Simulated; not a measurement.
Task: LiBr (rock salt, Fm-3m) is relaxed with PBEsol in a plane-wave PAW code. What lattice parameters of the conventional cell result?

Result: a = 5.411 Å.

Task: Is it a metal or does it have a gap at this level?

Result: A gap of 4.98 eV.

Measured, for comparison: gap (eV) 7.60 [temperature not stated; as given in arXiv:2211.14644] against 4.98; a (Å) 5.459 [0 K or low temperature; as given in Klaus Doll, Hermann Stoll, Physical review. B, Condensed matter (1998), arXiv:cond-mat/9801031] against 5.411. The calculation is for a static lattice.

The PBEsol relaxation kept the symmetry of its start. Spin–orbit coupling is left out wherever it is not named.

Potentials: the later of the program's two PAW sets.
